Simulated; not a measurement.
For antifluorite Mg2Si, PBEsol (plane waves, PAW) gives:

| Item | Value |
|---|---|
| equilibrium lattice constant a | 6.326 Å |
| bulk modulus B0 | 56.0 GPa |
| cohesive energy | 2.94 eV/atom |
| band gap at the measured cell | 0.13 eV |
| formation enthalpy | -0.157 eV/atom |

Q: What does B3LYP (VWN-RPA form) (PAW) give for the same quantities?

A: 
- lattice constant a: 6.364 Å (goes up by 0.6 %)
- bulk modulus: 55.0 GPa (decreases by 1.8 %)
- cohesive energy: 2.18 eV/atom (drops by 0.76 eV/atom)
- band gap at the measured cell: 1.27 eV (rises by 1.14 eV)
- formation enthalpy: -0.269 eV/atom (moves by -0.112 eV/atom)

For comparison: bulk modulus 55 GPa (measured, temperature not stated, not corrected to a static lattice, our sources range from 47.0 to 55.0; as tabulated in Råsander and Moram (2015), arXiv:1505.02379); band gap 0.77 eV (measured, temperature not stated, no zero-point or thermal correction, indirect, Γ–X; as tabulated in Ryu et al. (2019), arXiv:1905.06140); formation enthalpy -0.269 eV/atom (measured, 298 K, copied from a table, unchecked, not corrected to a static lattice; as tabulated in Wang et al. (2021), doi:10.1038/s41598-021-94550-5).

Changes are worked out from the printed values.

Unless a cell is named, each level is at its own relaxed cell (PBEsol 21.10, B3LYP (VWN-RPA form) 21.48 Å³/atom).

Density-functional gaps are differences of (generalised) Kohn–Sham levels.

The program's density-functional and Hartree–Fock values are scalar-relativistic unless marked +SOC, with PAW data made under PBE.
